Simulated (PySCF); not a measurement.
# pentane (C₅H₁₂): geometry, NMR shifts, spin-spin couplings, electronic excitations and core binding energies

Aim: predict the NMR shifts, spin-spin couplings, electronic excitations and core binding energies of pentane (C₅H₁₂) (`CCCCC`).

The runs use PySCF 2.14.0, with density-fitted response routines of our own; the level of theory stands in each step. All values are computed, except where a source is named. Atoms are numbered from 0 throughout.

**1. The starting structure**

17 atoms, charge 0, multiplicity 1; geometry from: MMFF94s.

Bonds of the start (Å): C0–C1 1.52, C1–C2 1.53, C2–C3 1.53, C3–C4 1.52, C0–H5 1.09, C0–H6 1.09, C0–H7 1.09, C1–H8 1.10, C1–H9 1.10, C2–H10 1.10, C2–H11 1.10, C3–H12 1.10, C3–H13 1.10, C4–H14 1.09, C4–H15 1.09, C4–H16 1.09.

**2. Relaxing the molecule at PBE0-D3(BJ)/def2-SVP**

What the job is given:

```
{"job": {"xc": "PBE0", "basis": "def2-SVP", "d3": "d3bj", "grid": 1, "kind": "geom"}, "charge": 0, "multiplicity": 1}
C     -2.519591    -0.285638     0.305439
C     -1.226259     0.433237     0.654814
C     -0.015626    -0.252934     0.022592
C      1.282231     0.472780     0.376248
C      2.489177    -0.206677    -0.250787
H     -3.372072     0.221778     0.767739
H     -2.679755    -0.300991    -0.777357
H     -2.503477    -1.319320     0.665407
H     -1.287870     1.472000     0.310005
H     -1.112566     0.459290     1.744820
H      0.039044    -1.292813     0.367283
H     -0.136227    -0.280261    -1.067296
H      1.234336     1.511761     0.029920
H      1.409636     0.499043     1.464731
H      2.408332    -0.220783    -1.342392
H      3.406076     0.328636     0.015017
H      2.584610    -1.239108     0.100376
```

On the command line:

```console
OMP_NUM_THREADS=1 python probes_run.py task.json out
```

The driver reads the jobs from task.json and runs them one after another.

**Question.** This job is followed by: GIAO PBE0/pcSseg-1 NMR shielding, non-relativistic, gas phase; B3LYP/pcJ-1 indirect spin-spin coupling, non-relativistic, gas phase; TDDFT CAM-B3LYP/def2-SVPD, vertical, gas phase, core orbitals frozen in the response; GIAO B97-2/pcSseg-2 NMR shielding, non-relativistic, gas phase; delta-SCF UKS SCAN, pcX-2 on the ionised atom, pcseg-1 elsewhere, spin-free X2C. What will the session give for the following? point group; rotational constants (main isotopes); ¹³C shifts against TMS (PBE0/pcSseg-1, means over atoms taken as alike); ¹H shifts against TMS (PBE0/pcSseg-1, means over atoms taken as alike); surface potential, 1st and 99th percentile; largest coupling of the table (B3LYP/pcJ-1); lowest singlet (CAM-B3LYP/def2-SVPD); brightest single state of those computed; lowest triplet; vertical ionisation energy (ΔSCF); C1s binding energies, SCAN/pcX-2; range of the shift of C2.

As calculated:

| quantity | value |
| --- | --- |
| point group | C2v |
| rotational constants (main isotopes) | 17.11, 1.94, 1.85 GHz |
| ¹³C shifts against TMS (PBE0/pcSseg-1, means over atoms taken as alike) | 38.2, 27.2, 16.8 ppm |
| ¹H shifts against TMS (PBE0/pcSseg-1, means over atoms taken as alike) | 1.18, 1.01, 1.00 ppm |
| measured, and computed on the same scale | H5 δ 0.88, 1.00; C0 δ 14.1, 16.8; C1 δ 22.4, 27.2; C2 δ 34.2, 38.2 ppm |
| surface potential, 1st and 99th percentile | -0.09 V and 0.44 V |
| largest coupling of the table (B3LYP/pcJ-1) | ¹J(C,H) C0–H5, 131.3 Hz |
| lowest singlet (CAM-B3LYP/def2-SVPD) | 8.74 eV (142 nm), f = 0.000 |
| brightest single state of those computed | state 6, 9.47 eV, f = 0.120 |
| lowest triplet | 8.46 eV |
| vertical ionisation energy (ΔSCF) | 11.16 eV |
| C1s binding energies, SCAN/pcX-2 | C0 290.48, C1 290.42, C2 290.31 eV |
| range of the shift of C2 | 38.2 to 40.3 ppm |

In words: Vibration, temperature and solvent are missing from the calculation, and it holds one conformer, so part of the miss against the measured shifts is not the functional's. In the run at B3LYP/pcJ-1, the largest coupling of the table is C0–H5 (mean over like pairs), 131.3 Hz, of which the Fermi-contact term gives 129.5 Hz. Couplings across rotatable bonds belong to this one conformer; where others are populated, the observed values are averages, and the simulated multiplets take (2 J gauche + J anti)/3 across rotating chain bonds. The first singlet state (HOMO→LUMO 0.84) lies at 8.74 eV and is dark; of the 10 states computed, the strongest absorption comes from state 6 at 9.47 eV. The lowest triplet lies 0.27 eV below the lowest singlet (triplets in Tamm-Dancoff, singlets in full TDDFT). ΔSCF puts the ionisation energy at 11.16 eV, 0.82 eV above −ε(HOMO). In this run the hole sits in HOMO−1, not in the HOMO; unless the two are degenerate, this need not be the first ionisation. The dipole moment, 0.08 D, compares with 0.00 D measured (one conformer here). The polarisability is 3 % below the measured 9.88 Å³. C0 (methyl carbon) binds its C1s electron 0.17 eV more tightly than C2 (sp3 CH2). Across the 2 runs the shift of C2 moves most, between 38.2 (PBE0/pcSseg-1) and 40.3 ppm (B97-2/pcSseg-2).

**Sources of the measured values.**

From Fulmer et al., Organometallics 2010, 29, 2176, for a solution: ¹H shift of H5, H6, H7, H14, H15, H16 in CDCl3 against TMS 0.88 ppm; ¹³C shift of C0, C4 in CDCl3 against TMS 14.08 ppm; ¹³C shift of C1, C3 in CDCl3 against TMS 22.38 ppm; ¹³C shift of C2 in CDCl3 against TMS 34.16 ppm.

Muller, Mokrushina, Arlt, J. Chem. Eng. Data 57 (2012) 1231, supporting information reports: dipole moment (phase not stated) 0 D.

NIST CCCBDB Release 22 (SRD 101), experimental polarizabilities reports, for the gas: polarisability 9.879 Å³.

Time and hardware: 6 timed runs behind this (inputs of 17 atoms) needed 26 s to 2.4 min of wall time each (median 40 s), on one thread of AMD EPYC 7R43. For example: PBE0/pcSseg-1 NMR shielding, 26 s; PBE0-D3(BJ)/def2-SVP geometry optimisation, 33 s; B3LYP/pcJ-1 indirect spin-spin coupling, 47 s; B97-2/pcSseg-2 NMR shielding, 56 s; TDDFT CAM-B3LYP/def2-SVPD, 2.4 min. The times give a sense of scale, and aren't a controlled comparison. The hosts were shared with other jobs, which can slow a run.
